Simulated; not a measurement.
Te (trigonal Se type): measured values beside static-lattice DFT from the program (plane waves, PAW), each functional on its own relaxed cell.

Basis and source of the measured values:
- V: static lattice; 0 K; as given in K. Lejaeghere, V. Van Speybroeck, G. Van Oost et al., Critical reviews in solid state and materials sciences (2013), arXiv:1204.2733
- gap: compiled measured gap; kind and temperature not stated; temperature not stated; as given in Manish Kothakonda, Aaron D. Kaplan, Eric B. Isaacs et al., ACS Materials Au (2022), arXiv:2208.02841

| quantity | measured | r²SCAN | r²SCAN+D4 |
|---|---|---|---|
| V (Å³/atom) | 33.30 | 36.45 | … |
| gap (eV) | 0.33 | 0.54 | … |

Q: What belongs in the gaps?

A: 
- V (Å³/atom), r²SCAN+D4: 34.89
- gap (eV), r²SCAN+D4: 0.40

Errors where the measurement is reduced to the static lattice: V: r²SCAN 9.5 %, r²SCAN+D4 4.8 %.

Where the basis is not the static lattice, differences also hold thermal and zero-point effects, which the calculations leave out.

Weakly bound layers, chains or molecules computed without a dispersion correction, so cells and soft constants are ill determined: Te, trigonal Se type with r²SCAN. All cells were relaxed under the symmetry of their starts (and spin orders); stability against distortions was not tested throughout. Scalar-relativistic: spin–orbit coupling is off unless named, which matters more the heavier the elements.

Potentials: the earlier of the program's two PAW sets. The files were generated under PBE; for other functionals the program regenerates the frozen cores, and for LDA and PBEsol the local potential too.

The program is a plane-wave DFT code.
